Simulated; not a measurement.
# AlBH₂ (singlet): trial inputs and their diagnosis at scale of all distances = 1.782

3 inputs are run for AlBH₂ (singlet) as typed; the log has to tell whether the result can be used and what must change.

The runs use an electronic-structure code, Gaussian basis; the settings change from run to run.

13 further runs of the same task are left out: 1 for a mislabelled method, 10 that didn't finish, 2 set aside as unsound or not needed.

## (1) The system

The geometry derives from a PBE0/def2-TZVP stationary point (not a proven minimum). All distances are scaled together.

4 atoms, charge 0, spin multiplicity 1.

Atoms are counted from 1 here; the program's logs count them from 0.

No contacts short enough for the rule that draws bonds.

## (2) Input 1

File in.yaml:

```yaml
crystal:
  periodic: [false, false, false]
  atoms:
    - {symbol: B, position_ang: [0.000000, 0.000000, 2.645888]}
    - {symbol: Al, position_ang: [0.000000, 0.000000, -1.346596]}
    - {symbol: H, position_ang: [0.000000, 1.790874, 3.833833]}
    - {symbol: H, position_ang: [0.000000, -1.790874, 3.833833]}
basis:
  gaussian: {orbitals: cc-pVDZ}
correlation: {method: fic_mrcisd_q, electrons: outside_noble_gas, active_space: {window: {electrons: 2, orbitals: 2}, states: [{multiplicity: 1, weights: [1, 1]}], root: 5}}
accuracy: high
scf: {lower_state_search: light}
```

Command:

```bash
dft run in.yaml --threads 1 --pin off --events-out ev --progress --plain --max-ram 2393MiB
```

What it wrote:

```text
Error: the active space averages no state 5, counted from zero
```

Run time: 0.03 s. Hardware: 1 thread of Arm Neoverse V2, shared host.

**Diagnosis.** The run was refused. The root asked for lies beyond the states averaged. Cure: average more states or name a lower root.

## (3) Input 2

File in.yaml:

```yaml
crystal:
  periodic: [false, false, false]
  atoms:
    - {symbol: B, position_ang: [0.000000, 0.000000, 2.645888]}
    - {symbol: Al, position_ang: [0.000000, 0.000000, -1.346596]}
    - {symbol: H, position_ang: [0.000000, 1.790874, 3.833833]}
    - {symbol: H, position_ang: [0.000000, -1.790874, 3.833833]}
basis:
  gaussian: {orbitals: cc-pVDZ}
correlation: {active_space: {ras: {orbitals: [4, 0, 32], electrons: 8, max_holes: 2, max_particles: 2}, fixed_orbitals: true}}
scf: {lower_state_search: off}
nroots: 3
output: {forces: true}
```

The command is unchanged.

What it wrote:

```text
Error: YAML parse error: error: line 12 column 1: unknown field `nroots`, expected one of crystal, accuracy, basis, kpoints, hamiltonian, magnetization, projection, total_charge, correlation, batch, efield, external_charges, scf, relax, neb, saddle, md, ramp, phonons, dielectric, real_time, elastic, magnetic_configurations, gw, evaluate, workflow, output, checkpoint, execution
  --> <input>:12:1
   |
10 | correlation: {active_space: {ras: {orbitals: [4, 0, 32], electron…
11 | scf: {lower_state_search: off}
12 | nroots: 3
   | ^ unknown field `nroots`, expected one of crystal, accuracy, basis, kpoints, hamiltonian, magnetization, projection, total_charge, correlation, batch, efield, external_charges, scf, relax, neb, saddle, md, ramp, phonons, dielectric, real_time, elastic, magnetic_configurations, gw, evaluate, workflow, output, checkpoint, execution
13 | output: {forces: true}
   |
```

It took 0.03 s on 1 thread of Arm Neoverse V2, shared host.

What is wrong: The run was refused. The input holds a key that the program doesn't read here. Cure: remove it or spell it as the reference does.

## (4) Input 3

File in.yaml:

```yaml
crystal:
  periodic: [false, false, false]
  atoms:
    - {symbol: B, position_ang: [0.000000, 0.000000, 2.645888]}
    - {symbol: Al, position_ang: [0.000000, 0.000000, -1.346596]}
    - {symbol: H, position_ang: [0.000000, 1.790874, 3.833833]}
    - {symbol: H, position_ang: [0.000000, -1.790874, 3.833833]}
basis:
  gaussian: {orbitals: STO-3G}
correlation: {active_space: {ras: {orbitals: [4, 0, 6], electrons: 5, max_holes: 2, max_particles: 2}, fixed_orbitals: true}}
output: {forces: true}
```

Same command.

What it wrote:

```text
Functional definition: HF
  name "HF"
  cite "Fock, Z. Phys. 61, 126 (1930) doi:10.1007/BF01340294"
  parent pbe
  exchange = exact_x
  correlation = 0
174 factors; integrals over basis functions are off by at most 5.9e-5 eV
mean field evaluation 1: about -7176.5778 eV, gradient 1.9e1 eV
mean field evaluation 2: about -7176.6162 eV, gradient 1.9e1 eV
mean field evaluation 4: about -7180.6274 eV, gradient 2.0e0 eV
mean field evaluation 8: about -7180.6778 eV, gradient 1.6e-3 eV
mean field -7180.67775187 eV, -263.8850401430 hartree, gradient 3.2e-6 eV, S^2 0.000000; 0 other end points of the search recorded, 0 dependent functions left out
reference -7180.67775187 eV, -263.8850401430 hartree; 10, 10 occupied and 6, 6 virtual orbitals, 174 factors
Error: 5 electrons in 10 orbitals form no window around the highest filled level of the reference
```

Run time: 0.06 s. Hardware: 1 thread of Arm Neoverse V2, shared host.

Diagnosis: The run stopped with an error. The electron count of the restricted space is wrong. Cure: count the correlated electrons again.

## (5) How the runs ended

```tsv
input	level	ended	cause	time
1	MRCISD+Q(2,2)/cc-pVDZ	refused	the root asked for lies beyond the states averaged	0.03 s
2	CISD/cc-pVDZ	refused	the input holds a key that the program doesn't read here	0.03 s
3	CISD/STO-3G	stopped by an error	the electron count of the restricted space is wrong	0.06 s
```

2 refused, 1 stopped by an error.
